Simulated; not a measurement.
## Data sheet: BiClO (DFT)

BiClO:
```yaml
crystal:
  lattice:
    - [3.88862, 0.00000, 0.00000]
    - [0.00000, 3.88862, 0.00000]
    - [0.00000, 0.00000, 7.42689]
  atoms:
    - { symbol: Bi, position: [0.00000, 0.50000, 0.83110] }
    - { symbol: Bi, position: [0.50000, 0.00000, 0.16890] }
    - { symbol: Cl, position: [0.50000, 0.00000, 0.65058] }
    - { symbol: Cl, position: [0.00000, 0.50000, 0.34942] }
    - { symbol: O, position: [0.00000, 0.00000, 0.00000] }
    - { symbol: O, position: [0.50000, 0.50000, 0.00000] }
```

Space group P4/nmm (No. 129); conventional cell a = 3.8886 Å, b = 3.8886 Å, c = 7.4269 Å, α = 90.00°, β = 90.00°, γ = 90.00°.

Method: r²SCAN+D4 in a plane-wave PAW code. Structure relaxed to zero pressure with the same functional. Other levels are named where they apply.

Cell and energy:

| Item | Value |
|---|---|
| Volume per atom | 18.72 Å³ |
| Density | 7.70 g/cm³ |
| Formation energy from the elements (no fitted shifts) | -1.40 eV/atom |

Electronic structure:

| Item | Value |
|---|---|
| Band gap | 3.01 eV (indirect) |
| Valence-band maximum | on the Z–R line, 82 % of the way from Z |
| Conduction-band minimum | at Z |
| Smallest direct gap on the standard path | 3.46 eV |
| Electron effective mass | 0.30, 0.30, 0.60 mₑ (principal values) |
| Electron effective mass with spin–orbit coupling | 0.40, 0.40, 0.78 mₑ (principal values) |
| Hole effective mass | 0.59, 0.93, 6.4 mₑ (principal values) |
| Hole effective mass with spin–orbit coupling | 0.60, 0.88, 6.1 mₑ (principal values) |
| HSE06 gap on the r²SCAN+D4 cell | 3.57 eV |
| Gap with spin–orbit coupling | 2.67 eV |

Charges:

| Quantity | Value |
|---|---|
| Bader charges | Bi +1.94, Cl -0.70, O -1.24 e |

Measured values beside these (the calculation is for a static lattice, so differences also hold thermal and zero-point effects unless the basis says static lattice):

| quantity | measured | r²SCAN+D4 | basis and source |
|---|---|---|---|
| gap (eV) | 3.32 | 3.01 (2.67 with spin–orbit coupling); HSE06 3.57 | optical gap; temperature not stated; as given in Zhao Ran, Xinjiang Wang, Yuwei Li et al., npj Computational Materials (2018), arXiv:1808.07618 |
| ΔH_f (eV/atom) | -1.27 | -1.40 | room temperature; 298 K; as given in CRC Handbook of Chemistry and Physics, Standard Thermodynamic Properties of Chemical Substances |

The workflow started from a Materials Project entry (that database holds measured and hypothetical structures alike); the Crystallography Open Database files this formula in space group No. 129, but the cells were not matched. Its standing as an ambient phase is unchecked. Symmetry was held in the r²SCAN+D4 relaxation; its stability against distortions is not shown here. The references are the lowest solids computed at this level, not always the standard phases (solids in place of the gases). Scalar-relativistic: spin–orbit coupling is off unless named, which matters more the heavier the elements.

Potentials: the later of the program's two PAW sets.
